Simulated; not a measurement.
**CH4O2S2 (built from SMILES O.O=C(S)S): a reaction path by the nudged elastic band**

What path joins these two structures, and how high does it climb? Both ends were relaxed at PBE0-D4 in triple zeta. A second band with other settings follows.

Computed with an electronic-structure code, Gaussian basis. Level: PBE0-D4/def2-SVP.

22 further runs of the same task are left out: 22 set aside as unsound or not needed.

### Step 1. The system as given

The first end: 9 atoms, charge 0, spin multiplicity 1.

Atoms are counted from 1 here; the program's logs count them from 0.

Bond lengths: H1–S2 1.363 Å, S2–C3 1.762 Å, C3–S4 1.770 Å, C3–O5 1.204 Å, S4–H8 1.343 Å, H6–O7 0.971 Å, O7–H9 0.960 Å. Angles: H1–S2–C3 93.6°, S2–C3–S4 115.1°, S2–C3–O5 125.4°, S4–C3–O5 119.5°, C3–S4–H8 96.6°, H6–O7–H9 105.8°.

Coordinates:

```mol
CH4O2S2
  3D, bonds by distance, orders not assigned

  9  7  0  0  0  0  0  0  0  0999 V2000
    0.4779   -1.1321   -0.6328 H   0  0
    1.2237   -0.7466    0.4410 S   0  0
    0.1434    0.5827    0.8556 C   0  0
    0.6316    1.5341    2.2658 S   0  0
   -0.8654    0.8726    0.2649 O   0  0
   -1.3082   -0.2720   -1.2360 H   0  0
   -1.0650   -1.0205   -1.8039 O   0  0
    1.7519    0.8442    2.5365 H   0  0
   -0.9898   -0.6624   -2.6912 H   0  0
  1  2  8  0
  2  3  8  0
  3  4  8  0
  3  5  8  0
  4  8  8  0
  6  7  8  0
  7  9  8  0
M  END
```

The second end:

```mol
CH4O2S2
  3D, bonds by distance, orders not assigned

  9  7  0  0  0  0  0  0  0  0999 V2000
   -0.1084   -1.3426   -1.3303 H   0  0
    1.3151   -0.7472    0.4235 S   0  0
    0.2568    0.4522    0.8275 C   0  0
    0.4798    1.5434    2.1734 S   0  0
   -0.8601    0.7406    0.2142 O   0  0
   -0.9995    0.1217   -0.5665 H   0  0
   -0.9554   -1.0213   -1.6984 O   0  0
    1.6441    1.0017    2.5582 H   0  0
   -0.7725   -0.7486   -2.6016 H   0  0
  1  7  8  0
  2  3  8  0
  3  4  8  0
  3  5  8  0
  4  8  8  0
  5  6  8  0
  7  9  8  0
M  END
```

### Step 2. The band at PBE0-D4/def2-SVP

Input file neb/in.yaml:

```yaml
crystal:
  periodic: [false, false, false]
  atoms:
    - {symbol: H, position_ang: [0.477909, -1.132078, -0.632792]}
    - {symbol: S, position_ang: [1.223679, -0.746561, 0.441004]}
    - {symbol: C, position_ang: [0.143350, 0.582651, 0.855614]}
    - {symbol: S, position_ang: [0.631612, 1.534118, 2.265785]}
    - {symbol: O, position_ang: [-0.865433, 0.872590, 0.264925]}
    - {symbol: H, position_ang: [-1.308155, -0.271989, -1.235950]}
    - {symbol: O, position_ang: [-1.065000, -1.020500, -1.803865]}
    - {symbol: H, position_ang: [1.751880, 0.844169, 2.536487]}
    - {symbol: H, position_ang: [-0.989842, -0.662402, -2.691206]}
basis:
  gaussian: {orbitals: def2-SVP}
hamiltonian: {xc: pbe0, dispersion: d4}
neb:
  images: 5
  climbing: true
  max_iterations: 40
  initial_path: idpp
  final_atoms:
    - {symbol: H, position_ang: [-0.108444, -1.342583, -1.330303]}
    - {symbol: S, position_ang: [1.315096, -0.747212, 0.423454]}
    - {symbol: C, position_ang: [0.256784, 0.452211, 0.827491]}
    - {symbol: S, position_ang: [0.479849, 1.543417, 2.173383]}
    - {symbol: O, position_ang: [-0.860069, 0.740645, 0.214205]}
    - {symbol: H, position_ang: [-0.999473, 0.121709, -0.566483]}
    - {symbol: O, position_ang: [-0.955355, -1.021324, -1.698382]}
    - {symbol: H, position_ang: [1.644147, 1.001710, 2.558238]}
    - {symbol: H, position_ang: [-0.772534, -0.748573, -2.601604]}
```

On the command line:

```console
$ dft run in.yaml --threads 4 --pin off --events-out ev --progress --plain --max-ram 9574MiB
```

Output, shortened:

```text
Functional definition: PBE0
  name "PBE0"
  cite "Adamo & Barone, J. Chem. Phys. 110, 6158 (1999) doi:10.1063/1.478522"
  cite "Perdew, Burke & Ernzerhof, Phys. Rev. Lett. 77, 3865 (1996) doi:10.1103/PhysRevLett.77.3865"
  parent pbe
[...]
1016 factors; integrals over basis functions are off by at most 4.3e-4 eV
[...]
mean field -26843.32111498 eV, -986.4738559190 hartree, gradient 2.2e-5 eV, S^2 0.000000; 0 other end points of the search recorded, 0 dependent functions left out
[...]
reference -26843.32113468 eV, -986.4738566430 hartree; 29, 29 occupied and 69, 69 virtual orbitals, 1016 factors
[... from here to the last solve, the lines of the solves are left out (97 solves) ...]
WARN: NEB end point (image 0): max|allowed force component| = 2.972e-1 eV/Å (the criterion of neb.relax_end_points is 1.000e-2). That is over neb.f_tol: it is no minimum, so the barrier can be far off. Relax it first
WARN: NEB end point (image 6): max|allowed force component| = 3.046e-1 eV/Å (the criterion of neb.relax_end_points is 1.000e-2). That is over neb.f_tol: it is no minimum, so the barrier can be far off. Relax it first
NEB iter   1: max|band force component| = 3.693e0 eV/Å  barrier→ = 1.5040 eV  barrier← = 1.6160 eV  Δτ_max = 0.2000 Å  (197 SCF iters)
[...]
NEB iter   4: max|band force component| = 1.661e0 eV/Å  barrier→ = 0.2661 eV  barrier← = 0.3782 eV  Δτ_max = 0.1771 Å  (163 SCF iters)
[...]
NEB iter   7: max|band force component| = 3.710e-1 eV/Å  barrier→ = 0.2271 eV  barrier← = 0.3391 eV  CI = image 3  Δτ_max = 0.0371 Å  (157 SCF iters)
[...]
NEB iter  10: max|band force component| = 5.536e-2 eV/Å  barrier→ = 0.2229 eV  barrier← = 0.3349 eV  CI = image 3  Δτ_max = 0.0114 Å  (146 SCF iters)
NEB iter  11: max|band force component| = 7.483e-2 eV/Å  barrier→ = 0.2226 eV  barrier← = 0.3346 eV  CI = image 3  Δτ_max = 0.0057 Å  (135 SCF iters)
[...]
NEB iter  12: max|band force component| = 2.485e-2 eV/Å  barrier→ = 0.2225 eV  barrier← = 0.3345 eV  CI = image 3  CI's point: of a kind that is not told: the force calls were inconclusive, a negative curvature could not be distinguished from the path's own, the only one lies far off the [...]
Total energy: -26843.27433049 eV, -986.4721366207 hartree
Atom 0 at     0.096189    -1.147230    -0.928741 Å, force     0.016598     0.006074     0.014151 eV/Å
Atom 1 at     1.195007    -0.783719     0.301385 Å, force    -0.013855     0.000942    -0.005240 eV/Å
Atom 2 at     0.107266     0.480121     0.746616 Å, force     0.018575    -0.000685     0.000477 eV/Å
Atom 3 at     0.498602     1.500865     2.136566 Å, force    -0.001718    -0.000683    -0.000364 eV/Å
Atom 4 at    -0.956851     0.750087     0.164720 Å, force    -0.008042    -0.000136    -0.009023 eV/Å
Atom 5 at    -1.130085    -0.158727    -0.905930 Å, force     0.000250     0.001378     0.014649 eV/Å
Atom 6 at    -0.879008    -0.963316    -1.558839 Å, force    -0.019709    -0.014585    -0.011766 eV/Å
Atom 7 at     1.660548     0.881653     2.433882 Å, force    -0.000034    -0.000683     0.000726 eV/Å
Atom 8 at    -0.591669    -0.559735    -2.389656 Å, force     0.007935     0.008378    -0.003610 eV/Å
Dipole moment:     0.083897     0.001296    -0.456400 e Å
```

Wall time 1.8 min (4 threads of Arm Neoverse V1, shared host).

The last band:

| image | path (Å) | energy (kJ/mol) | O5–H6 (Å) | H1–O7 (Å) | H1–S2 (Å) | H6–O7 (Å) |
| --- | --- | --- | --- | --- | --- | --- |
| 0 | 0.00 | 0.0 | 1.94 | 1.94 | 1.36 | 0.97 |
| 1 | 0.36 | -2.4 | 1.88 | 1.79 | 1.39 | 0.98 |
| 2 | 0.72 | 5.1 | 1.65 | 1.54 | 1.44 | 0.99 |
| 3 | 1.08 | 21.5 | 1.42 | 1.18 | 1.69 | 1.07 |
| 4 | 1.40 | 2.8 | 1.12 | 1.03 | 1.93 | 1.32 |
| 5 | 1.73 | -11.5 | 1.03 | 0.99 | 2.19 | 1.52 |
| 6 | 2.06 | -10.8 | 1.01 | 0.98 | 2.34 | 1.61 |

The highest image, 3:

```
H     0.0962   -1.1472   -0.9287
S     1.1950   -0.7837    0.3014
C     0.1073    0.4801    0.7466
S     0.4986    1.5009    2.1366
O    -0.9569    0.7501    0.1647
H    -1.1301   -0.1587   -0.9059
O    -0.8790   -0.9633   -1.5588
H     1.6605    0.8817    2.4339
H    -0.5917   -0.5597   -2.3897
```

### Step 3. The band at wB97X-V/def2-SVP, other settings

neb/in.yaml: that of step 2 with these lines changed.

```diff
@@ -14,5 +14,5 @@
   gaussian: {orbitals: def2-SVP}
-hamiltonian: {xc: pbe0, dispersion: d4}
+hamiltonian: {xc: {name: wB97X-V}}
 neb:
-  images: 5
+  images: 4
   climbing: true
@@ -20,2 +20,3 @@
   initial_path: idpp
+  max_displacement: 0.1
   final_atoms:
```

On the command line:

```console
$ dft run in.yaml --threads 4 --pin off --events-out ev --progress --plain --max-ram 9574MiB
```

Output, shortened:

```text
Functional definition: wB97X-V
  name "wB97X-V"
  cite "Mardirossian & Head-Gordon, Phys. Chem. Chem. Phys. 16, 9904 (2014) doi:10.1039/C3CP54374A"
  cite "Becke, J. Chem. Phys. 107, 8554 (1997) doi:10.1063/1.475007"
  cite "Vydrov & Van Voorhis, J. Chem. Phys. 133, 244103 (2010) doi:10.1063/1.3521275"
[...]
      + integral(e_c_pw_opposite_spin*poly(b97_u_opposite, cos0, cos1)) + vv10(b, c)
1016 factors; integrals over basis functions are off by at most 4.3e-4 eV
292 factors; integrals over basis functions are off by at most 8.6e-7 eV
[...]
mean field -26851.31130589 eV, -986.7674900191 hartree, gradient 4.5e-5 eV, S^2 0.000000; 0 other end points of the search recorded, 0 dependent functions left out
[...]
reference -26851.31130448 eV, -986.7674899671 hartree; 29, 29 occupied and 69, 69 virtual orbitals, 1016 factors
[... from here to the last solve, the lines of the solves are left out (83 solves) ...]
[...]
WARN: NEB end point (image 0): max|allowed force component| = 3.730e-1 eV/Å (the criterion of neb.relax_end_points is 1.000e-2). That is over neb.f_tol: it is no minimum, so the barrier can be far off. Relax it first
WARN: NEB end point (image 5): max|allowed force component| = 2.799e-1 eV/Å (the criterion of neb.relax_end_points is 1.000e-2). That is over neb.f_tol: it is no minimum, so the barrier can be far off. Relax it first
[...]
NEB iter  12: max|band force component| = 3.733e-2 eV/Å  barrier→ = 0.3678 eV  barrier← = 0.4225 eV  CI = image 3  CI's point: of a kind that is not told: the force calls were inconclusive, a negative curvature could not be distinguished from the path's own, the only one lies far off the [...]
Total energy: -26850.94349657 eV, -986.7539732757 hartree
Atom 0 at     0.085144    -1.161998    -0.934323 Å, force     0.016514     0.000081     0.019019 eV/Å
Atom 1 at     1.192419    -0.784894     0.308557 Å, force     0.009475    -0.003650     0.012363 eV/Å
Atom 2 at     0.108128     0.481751     0.750025 Å, force    -0.009982     0.010682    -0.007693 eV/Å
Atom 3 at     0.488404     1.513453     2.134652 Å, force     0.008354     0.003064     0.012329 eV/Å
Atom 4 at    -0.956678     0.749806     0.162618 Å, force    -0.002037    -0.011424    -0.021102 eV/Å
Atom 5 at    -1.129718    -0.163778    -0.914007 Å, force     0.005835    -0.004274     0.011391 eV/Å
Atom 6 at    -0.870310    -0.970777    -1.564048 Å, force    -0.016358     0.004067    -0.026620 eV/Å
Atom 7 at     1.648126     0.904952     2.448957 Å, force     0.000015    -0.003779    -0.002619 eV/Å
Atom 8 at    -0.565515    -0.568516    -2.392429 Å, force    -0.011815     0.005232     0.002931 eV/Å
Dipole moment:     0.060522    -0.004658    -0.484829 e Å
```

Run time: 4.7 min. Hardware: 4 threads of Arm Neoverse V1, shared host.

The last band:

```csv
image,path (Å),energy (kJ/mol),O5–H6 (Å),H1–O7 (Å),H1–S2 (Å),H6–O7 (Å)
0,0.00,0.0,1.94,1.94,1.36,0.97
1,0.38,-0.8,1.89,1.84,1.37,0.98
2,0.75,11.7,1.65,1.56,1.43,0.99
3,1.13,35.5,1.42,1.16,1.71,1.07
4,1.59,1.9,1.05,1.00,2.06,1.45
5,2.04,-5.3,1.01,0.98,2.34,1.61
```

The highest image, 3:

```xyz
9

H     0.0851   -1.1620   -0.9343
S     1.1924   -0.7849    0.3086
C     0.1081    0.4818    0.7500
S     0.4884    1.5135    2.1347
O    -0.9567    0.7498    0.1626
H    -1.1297   -0.1638   -0.9140
O    -0.8703   -0.9708   -1.5640
H     1.6481    0.9050    2.4490
H    -0.5655   -0.5685   -2.3924
```

### Step 4. Summary of results

```
                                                                       quantity                                                 value
                                                PBE0-D4/def2-SVP, 12 iterations  highest 21.5 kJ/mol (image 3), last end -10.8 kJ/mol
                                                wB97X-V/def2-SVP, 12 iterations   highest 35.5 kJ/mol (image 3), last end -5.3 kJ/mol
from earlier runs: barrier over the separately found saddle, CCSD(T)/def2-TZVPP                                           52.5 kJ/mol
```

**Reading.** The highest image lies 21.5 kJ/mol above the first end, and it climbed, so it estimates the saddle. The ends are not quite minima at this level (largest force component 0.30 eV/Å), so the heights are unreliable: relaxing the first end would lower it and raise the barrier above it. The highest image is 31.1 kJ/mol below the CCSD(T) barrier in triple zeta, which comes from separate runs on the saddle. The second band's highest image lies at 35.5 kJ/mol; the levels differ.
